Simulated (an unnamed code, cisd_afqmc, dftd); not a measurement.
Reaction: CH2O2 (SMILES O=CO) → HO (SMILES [OH], doublet) + CHO (SMILES [CH]=O, doublet) (the C-O bond breaks)
Each species at its own B3LYP-D3(BJ)/def2-TZVP minimum (unnamed code), one conformer.

Quantity: bond dissociation energy (enthalpy at 298 K, B3LYP-D3(BJ) rigid-rotor harmonic-oscillator terms), in kcal/mol. UHF or UKS for unpaired electrons; spin-orbit terms are left out. Cores are frozen in correlated methods. Rows without X2C or -DK are non-relativistic. The Monte Carlo rows (phaseless AFQMC, CISD trial, step 0.005/hartree) carry one-sigma bars that omit the constraint's bias. Outlying blocks are dropped, and bars are widened where a walk drifts. Over all cases where full CI ran beside it in this data, AFQMC minus full CI had a median of +0.1 mEh and passed +0.4 mEh in a tenth of the cases. CBS(X,Y): correlation extrapolated as X^-3, Hartree-Fock from the larger set (Q,5: extrapolated as (X+1)exp(-9√X)). A bracket is a step between two methods taken in the basis named. The functionals are non-relativistic, so their misses hold any scalar relativity. '+ core + X2C': CCSD(T) terms for core correlation (cc-pwCVTZ) and scalar relativity (cc-pVTZ-DK).

From measured enthalpies of formation at 298 K: 109.9 kcal/mol (G2/97 table in ASE (Curtiss et al.)). The calculations leave out spin-orbit terms.

| level | program | bond dissociation energy (kcal/mol) | error against that value |
|---|---|---|---|
| B3LYP-D3(BJ)/def2-TZVPD | unnamed code + dftd3 | 105.1 | -4.8 |
| PBE0-D3(BJ)/def2-TZVPD | unnamed code + dftd3 | 108.8 | -1.1 |
| CAM-B3LYP-D3(BJ)/def2-TZVPD | unnamed code + dftd3 | 107.2 | -2.7 |
| CCSD(T)/cc-pVDZ | unnamed code | 102.9 | -7.0 |
| AFQMC/CISD/cc-pVDZ | cisd_afqmc | 103.5 ± 0.3 | -6.4 |
| CCSD(T)/CBS(cc-pVQZ,cc-pV5Z) + [AFQMC/CISD - CCSD(T)]/cc-pVDZ + core + X2C | unnamed code + cisd_afqmc | 110.2 ± 0.3 | 0.3 |
| CCSD(T)/CBS(cc-pVQZ,cc-pV5Z) + [CCSDT(Q) - CCSD(T)]/cc-pVDZ + core + X2C | unnamed code | 109.6 | -0.3 |
